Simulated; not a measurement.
**PH₄+ (singlet): inputs that go wrong at scale of all distances = 2.408**

4 inputs are run for PH₄+ (singlet) as typed; the log has to tell whether the result can be used and what must change.

Computed with an electronic-structure code, Gaussian basis. Level: the settings change from run to run.

15 further runs of the same task are left out: 4 for a known fault of the program, 8 that didn't finish, 3 set aside as unsound or not needed.

## (1) The system

The geometry derives from a PBE0/def2-TZVP stationary point (not a proven minimum). All distances are scaled together.

5 atoms, charge 1, spin multiplicity 1.

Atoms are counted from 1 here; the program's logs count them from 0.

No contacts short enough for the rule that draws bonds.

## (2) Input 1

File in.yaml:

```yaml
crystal:
  periodic: [false, false, false]
  atoms:
    - {symbol: P, position_ang: [0.000000, 0.000000, 0.000000]}
    - {symbol: H, position_ang: [1.943672, 1.951161, 1.946870]}
    - {symbol: H, position_ang: [-1.952837, -1.941276, 1.947581]}
    - {symbol: H, position_ang: [-1.941626, 1.943300, -1.956751]}
    - {symbol: H, position_ang: [1.950791, -1.953185, -1.937700]}
basis:
  gaussian: {orbitals: "6-31G*"}
total_charge: 1
correlation: {method: fic_mrcisd_q_relaxed, electrons: all, active_space: {window: {electrons: 8, orbitals: 5}, states: [{multiplicity: 1, weights: [0.5, 1, 1, 1]}, {multiplicity: 3, weights: [1]}]}}
```

The run is started by

```
> dft run in.yaml --threads 1 --pin off --events-out ev --progress --plain --max-ram 2393MiB
```

Standard output:

```text
Functional definition: HF
  name "HF"
  cite "Fock, Z. Phys. 61, 126 (1930) doi:10.1007/BF01340294"
  parent pbe
  exchange = exact_x
  correlation = 0
455 factors; integrals over basis functions are off by at most 7.4e-8 eV
mean field evaluation 1: about -9284.8488 eV, gradient 5.0e1 eV
mean field evaluation 2: about -9284.8488 eV, gradient 5.0e1 eV
mean field evaluation 4: about -9302.8238 eV, gradient 7.5e0 eV
mean field evaluation 8: about -9303.0758 eV, gradient 1.2e-1 eV
mean field evaluation 16: about -9300.0441 eV, gradient 3.1e0 eV
mean field evaluation 32: about -9296.3237 eV, gradient 1.8e1 eV
mean field evaluation 64: about -9301.9906 eV, gradient 5.9e-5 eV
mean field evaluation 96: about -9302.8435 eV, gradient 2.9e0 eV
mean field evaluation 128: about -9303.0505 eV, gradient 5.8e-1 eV
mean field evaluation 160: about -9298.6891 eV, gradient 3.9e0 eV
mean field evaluation 192: about -9303.0471 eV, gradient 2.4e0 eV
mean field -9303.07382920 eV, -341.8816573731 hartree, gradient 2.4e-6 eV, S^2 0.000000; 16 other end points of the search recorded, 0 dependent functions left out; unrestricted orbitals would lower it
[... 1 line left out ...]
state -9305.93120127 eV, -341.9866638601 hartree
state -9305.48652504 eV, -341.9703223098 hartree
state -9305.48652431 eV, -341.9703222831 hartree
state -9299.95760572 eV, -341.7671382725 hartree
contracted CI cycle   1: correlation 0.00000000 eV, 0.0000000000 hartree, residual 1.67e1 eV
contracted CI cycle   2: correlation -5.55785357 eV, -0.2042473513 hartree, residual 5.29e0 eV
contracted CI cycle   3: correlation -6.86999030 eV, -0.2524674868 hartree, residual 3.25e0 eV
contracted CI cycle   4: correlation -7.16047873 eV, -0.2631427397 hartree, residual 1.06e0 eV
contracted CI cycle   5: correlation -7.19821348 eV, -0.2645294661 hartree, residual 4.15e-1 eV
contracted CI cycle   6: correlation -7.20263122 eV, -0.2646918151 hartree, residual 1.90e-1 eV
contracted CI cycle   7: correlation -7.20391623 eV, -0.2647390383 hartree, residual 1.12e-1 eV
contracted CI cycle   8: correlation -7.20444358 eV, -0.2647584181 hartree, residual 8.34e-2 eV
contracted CI cycle   9: correlation -7.20465785 eV, -0.2647662925 hartree, residual 5.11e-2 eV
contracted CI cycle  10: correlation -7.20475305 eV, -0.2647697909 hartree, residual 3.53e-2 eV
contracted CI cycle  11: correlation -7.20479798 eV, -0.2647714423 hartree, residual 2.61e-2 eV
contracted CI cycle  12: correlation -7.20482015 eV, -0.2647722567 hartree, residual 1.55e-2 eV
contracted CI cycle  13: correlation -7.20482688 eV, -0.2647725043 hartree, residual 8.09e-3 eV
contracted CI cycle  14: correlation -7.20482907 eV, -0.2647725848 hartree, residual 5.34e-3 eV
contracted CI cycle  15: correlation -7.20482975 eV, -0.2647726098 hartree, residual 2.28e-3 eV
contracted CI cycle  16: correlation -7.20482987 eV, -0.2647726141 hartree, residual 9.30e-4 eV
contracted CI cycle  17: correlation -7.20482989 eV, -0.2647726147 hartree, residual 3.59e-4 eV
contracted CI cycle  18: correlation -7.20482989 eV, -0.2647726148 hartree, residual 1.75e-4 eV
state -9305.93120127 eV, -341.9866638601 hartree; corrected -9317.01918534 eV, -342.3941397588 hartree
contracted CI cycle   1: correlation 0.00000000 eV, 0.0000000000 hartree, residual 1.66e1 eV
contracted CI cycle   2: correlation -6.13694688 eV, -0.2255286380 hartree, residual 4.82e0 eV
contracted CI cycle   3: correlation -7.02534722 eV, -0.2581767485 hartree, residual 2.36e0 eV
contracted CI cycle   4: correlation -7.20188978 eV, -0.2646645677 hartree, residual 1.20e0 eV
contracted CI cycle   5: correlation -7.25990174 eV, -0.2667964680 hartree, residual 6.52e-1 eV
contracted CI cycle   6: correlation -7.27878453 eV, -0.2674903979 hartree, residual 4.77e-1 eV
contracted CI cycle   7: correlation -7.28921604 eV, -0.2678737488 hartree, residual 4.05e-1 eV
contracted CI cycle   8: correlation -7.29871554 eV, -0.2682228488 hartree, residual 3.92e-1 eV
contracted CI cycle   9: correlation -7.30380025 eV, -0.2684097084 hartree, residual 2.36e-1 eV
[... 312 lines left out ...]
contracted CI cycle 275: correlation -8.19203304 eV, -0.3010516615 hartree, residual 4.89e-1 eV
contracted CI cycle 276: correlation 13.38386544 eV, 0.4918479828 hartree, residual 2.35e1 eV
contracted CI cycle 277: correlation -8.19203304 eV, -0.3010516615 hartree, residual 4.89e-1 eV
contracted CI cycle 278: correlation 13.38386544 eV, 0.4918479828 hartree, residual 2.35e1 eV
contracted CI cycle 279: correlation -8.19203304 eV, -0.3010516615 hartree, residual 4.89e-1 eV
contracted CI cycle 280: correlation 13.38386544 eV, 0.4918479828 hartree, residual 2.35e1 eV
contracted CI cycle 281: correlation -8.19203304 eV, -0.3010516615 hartree, residual 4.89e-1 eV
contracted CI cycle 282: correlation 13.38386544 eV, 0.4918479828 hartree, residual 2.35e1 eV
contracted CI cycle 283: correlation -8.19203304 eV, -0.3010516615 hartree, residual 4.89e-1 eV
contracted CI cycle 284: correlation 13.38386544 eV, 0.4918479828 hartree, residual 2.35e1 eV
contracted CI cycle 285: correlation -8.19203304 eV, -0.3010516615 hartree, residual 4.89e-1 eV
contracted CI cycle 286: correlation 13.38386544 eV, 0.4918479828 hartree, residual 2.35e1 eV
contracted CI cycle 287: correlation -8.19203304 eV, -0.3010516615 hartree, residual 4.89e-1 eV
contracted CI cycle 288: correlation 13.38386544 eV, 0.4918479828 hartree, residual 2.35e1 eV
contracted CI cycle 289: correlation -8.19203304 eV, -0.3010516615 hartree, residual 4.89e-1 eV
contracted CI cycle 290: correlation 13.38386544 eV, 0.4918479828 hartree, residual 2.35e1 eV
contracted CI cycle 291: correlation -8.19203304 eV, -0.3010516615 hartree, residual 4.89e-1 eV
contracted CI cycle 292: correlation 13.38386544 eV, 0.4918479828 hartree, residual 2.35e1 eV
contracted CI cycle 293: correlation -8.19203304 eV, -0.3010516615 hartree, residual 4.89e-1 eV
contracted CI cycle 294: correlation 13.38386544 eV, 0.4918479828 hartree, residual 2.35e1 eV
contracted CI cycle 295: correlation -8.19203304 eV, -0.3010516615 hartree, residual 4.89e-1 eV
contracted CI cycle 296: correlation 13.38386544 eV, 0.4918479828 hartree, residual 2.35e1 eV
contracted CI cycle 297: correlation -8.19203304 eV, -0.3010516615 hartree, residual 4.89e-1 eV
contracted CI cycle 298: correlation 13.38386544 eV, 0.4918479828 hartree, residual 2.35e1 eV
contracted CI cycle 299: correlation -8.19203304 eV, -0.3010516615 hartree, residual 4.89e-1 eV
contracted CI cycle 300: correlation 13.38386544 eV, 0.4918479828 hartree, residual 2.35e1 eV
state -9299.95760572 eV, -341.7671382725 hartree; corrected -9264.89781035 eV, -340.4787145571 hartree
state -9305.83797357 eV, -341.9832378050 hartree
contracted CI cycle   1: correlation -0.00000000 eV, -0.0000000000 hartree, residual 1.67e1 eV
contracted CI cycle   2: correlation -5.53912525 eV, -0.2035590983 hartree, residual 5.29e0 eV
contracted CI cycle   3: correlation -6.86298011 eV, -0.2522098671 hartree, residual 3.27e0 eV
contracted CI cycle   4: correlation -7.16272125 eV, -0.2632251507 hartree, residual 1.07e0 eV
contracted CI cycle   5: correlation -7.20305926 eV, -0.2647075453 hartree, residual 4.01e-1 eV
contracted CI cycle   6: correlation -7.20815160 eV, -0.2648946854 hartree, residual 1.87e-1 eV
contracted CI cycle   7: correlation -7.20934289 eV, -0.2649384647 hartree, residual 1.31e-1 eV
contracted CI cycle   8: correlation -7.20991016 eV, -0.2649593114 hartree, residual 7.89e-2 eV
contracted CI cycle   9: correlation -7.21015580 eV, -0.2649683386 hartree, residual 5.53e-2 eV
contracted CI cycle  10: correlation -7.21025845 eV, -0.2649721109 hartree, residual 4.09e-2 eV
contracted CI cycle  11: correlation -7.21030763 eV, -0.2649739179 hartree, residual 2.40e-2 eV
contracted CI cycle  12: correlation -7.21032050 eV, -0.2649743912 hartree, residual 1.04e-2 eV
contracted CI cycle  13: correlation -7.21032393 eV, -0.2649745170 hartree, residual 6.33e-3 eV
contracted CI cycle  14: correlation -7.21032481 eV, -0.2649745493 hartree, residual 2.81e-3 eV
contracted CI cycle  15: correlation -7.21032495 eV, -0.2649745547 hartree, residual 1.01e-3 eV
contracted CI cycle  16: correlation -7.21032497 eV, -0.2649745555 hartree, residual 4.35e-4 eV
contracted CI cycle  17: correlation -7.21032498 eV, -0.2649745556 hartree, residual 1.83e-4 eV
state -9305.83797357 eV, -341.9832378050 hartree; corrected -9316.93724291 eV, -342.3911284302 hartree
WARN: the results are in doubt because the state at -9299.95760572 eV, -341.7671382725 hartree has the weight 0.38 in contracted CI; more orbitals belong in the active space
WARN: the results are in doubt because the states' residual is 2.3e1 eV, above 2.1e-3 eV
Total energy: -9305.78627306 eV, -341.9813378465 hartree
In doubt: the state at -9299.95760572 eV, -341.7671382725 hartree has the weight 0.38 in contracted CI; more orbitals belong in the active space
In doubt: the states' residual is 2.3e1 eV, above 2.1e-3 eV
```

Wall time 8 s (1 thread of Arm Neoverse V2, shared host).

What is wrong: The run did not converge.

## (3) Input 2

File in.yaml:

```yaml
crystal:
  periodic: [false, false, false]
  atoms:
    - {symbol: P, position_ang: [0.000000, 0.000000, 0.000000]}
    - {symbol: H, position_ang: [1.943672, 1.951161, 1.946870]}
    - {symbol: H, position_ang: [-1.952837, -1.941276, 1.947581]}
    - {symbol: H, position_ang: [-1.941626, 1.943300, -1.956751]}
    - {symbol: H, position_ang: [1.950791, -1.953185, -1.937700]}
basis:
  gaussian: {orbitals: def2-SVP, fitting: {mean_field: def2-universal-jkfit}}
total_charge: 1
correlation: {active_space: {ras: {orbitals: [9, 0, 29], electrons: 19, max_holes: 2, max_particles: 2}, fixed_orbitals: true}}
scf: {lower_state_search: full}
```

The command is unchanged.

Standard output:

```text
Functional definition: HF
  name "HF"
  cite "Fock, Z. Phys. 61, 126 (1930) doi:10.1007/BF01340294"
  parent pbe
  exchange = exact_x
  correlation = 0
200 factors; integrals over basis functions are off by at most 6.6e-1 eV
mean field evaluation 1: about -9285.8251 eV, gradient 4.7e1 eV
mean field evaluation 2: about -9274.3101 eV, gradient 5.7e1 eV
mean field evaluation 4: about -9300.6997 eV, gradient 2.4e0 eV
mean field evaluation 8: about -9300.7261 eV, gradient 5.8e-2 eV
mean field evaluation 16: about -9299.6244 eV, gradient 3.3e-5 eV
mean field evaluation 32: about -9299.6244 eV, gradient 1.2e-4 eV
mean field evaluation 64: about -9300.4885 eV, gradient 3.1e0 eV
mean field evaluation 96: about -9299.6707 eV, gradient 1.1e0 eV
mean field evaluation 128: about -9296.2691 eV, gradient 2.8e0 eV
mean field -9300.72612561 eV, -341.7953808577 hartree, gradient 1.5e-6 eV, S^2 0.000000; 14 other end points of the search recorded, 0 dependent functions left out
reference -9300.72612561 eV, -341.7953808577 hartree; 9, 9 occupied and 29, 29 virtual orbitals, 200 factors
Error: 19 electrons in 38 orbitals form no window around the highest filled level of the reference
```

It took 0.48 s on 1 thread of Arm Neoverse V2, shared host.

What is wrong: The run stopped with an error. The electron count of the restricted space is wrong. Cure: count the correlated electrons again.

## (4) Input 3

File in.yaml:

```yaml
crystal:
  periodic: [false, false, false]
  atoms:
    - {symbol: P, position_ang: [0.000000, 0.000000, 0.000000]}
    - {symbol: H, position_ang: [1.943672, 1.951161, 1.946870]}
    - {symbol: H, position_ang: [-1.952837, -1.941276, 1.947581]}
    - {symbol: H, position_ang: [-1.941626, 1.943300, -1.956751]}
    - {symbol: H, position_ang: [1.950791, -1.953185, -1.937700]}
basis:
  gaussian: {orbitals: 6-31G}
total_charge: 1
correlation: {method: sc_nevpt2, electrons: valence, active_space: {window: {electrons: 2, orbitals: 2}, states: [{multiplicity: 1, weights: [1, 1]}], root: 5}}
```

The command is unchanged.

Standard output:

```text
Error: the active space averages no state 5, counted from zero
```

Run time: 0.03 s. Hardware: 1 thread of Arm Neoverse V2, shared host.

What is wrong: The run was refused. The root asked for lies beyond the states averaged. To mend it, average more states or name a lower root.

## (5) Input 4

File in.yaml:

```yaml
crystal:
  periodic: [false, false, false]
  atoms:
    - {symbol: P, position_ang: [0.000000, 0.000000, 0.000000]}
    - {symbol: H, position_ang: [1.943672, 1.951161, 1.946870]}
    - {symbol: H, position_ang: [-1.952837, -1.941276, 1.947581]}
    - {symbol: H, position_ang: [-1.941626, 1.943300, -1.956751]}
    - {symbol: H, position_ang: [1.950791, -1.953185, -1.937700]}
basis:
  gaussian: {orbitals: def2-SVP}
total_charge: 1
correlation: {method: fic_mrcisd_q, electrons: all, active_space: {window: {electrons: 24, orbitals: 14}}}
accuracy: high
```

Launched as before.

Standard output:

```text
Functional definition: HF
  name "HF"
  cite "Fock, Z. Phys. 61, 126 (1930) doi:10.1007/BF01340294"
  parent pbe
  exchange = exact_x
  correlation = 0
587 factors; integrals over basis functions are off by at most 4.0e-9 eV
mean field evaluation 1: about -9285.8199 eV, gradient 4.7e1 eV
mean field evaluation 2: about -9285.8196 eV, gradient 4.7e1 eV
mean field evaluation 4: about -9300.6849 eV, gradient 2.2e0 eV
mean field evaluation 8: about -9300.7252 eV, gradient 5.9e-2 eV
mean field evaluation 16: about -9292.8526 eV, gradient 2.0e1 eV
mean field evaluation 32: about -9299.6234 eV, gradient 1.5e-2 eV
mean field evaluation 64: about -9299.6364 eV, gradient 8.9e-1 eV
mean field evaluation 96: about -9300.4385 eV, gradient 2.6e0 eV
mean field evaluation 128: about -9299.6234 eV, gradient 1.5e-2 eV
mean field evaluation 160: about -9299.6909 eV, gradient 2.1e-4 eV
mean field evaluation 192: about -9296.7699 eV, gradient 3.5e0 eV
mean field evaluation 224: about -9299.6234 eV, gradient 1.2e-8 eV
mean field -9300.72446320 eV, -341.7953197652 hartree, gradient 2.2e-8 eV, S^2 0.000000; 17 other end points of the search recorded, 0 dependent functions left out; unrestricted orbitals would lower it
reference -9300.72446320 eV, -341.7953197652 hartree; 9, 9 occupied and 29, 29 virtual orbitals, 587 factors
Error: 24 electrons in 14 orbitals form no window around the highest filled level of the reference
```

Wall time 0.75 s (1 thread of Arm Neoverse V2, shared host).

Diagnosis: The run stopped with an error. The active window can't be built from these electrons and orbitals. To mend it, choose counts that fit the spin, the electrons and the basis.

## (6) How the runs ended

```csv
input,level,ended,cause,time
1,"MRCISD+Q(relaxed)(8,5)/6-31G*",not converged,see the log,8 s
2,CISD/def2-SVP,stopped by an error,the electron count of the restricted space is wrong,0.48 s
3,"NEVPT2(2,2)/6-31G",refused,the root asked for lies beyond the states averaged,0.03 s
4,"MRCISD+Q(24,14)/def2-SVP",stopped by an error,the active window can't be built from these electrons and orbitals,0.75 s
```

1 not converged, 2 stopped by an error, 1 refused.
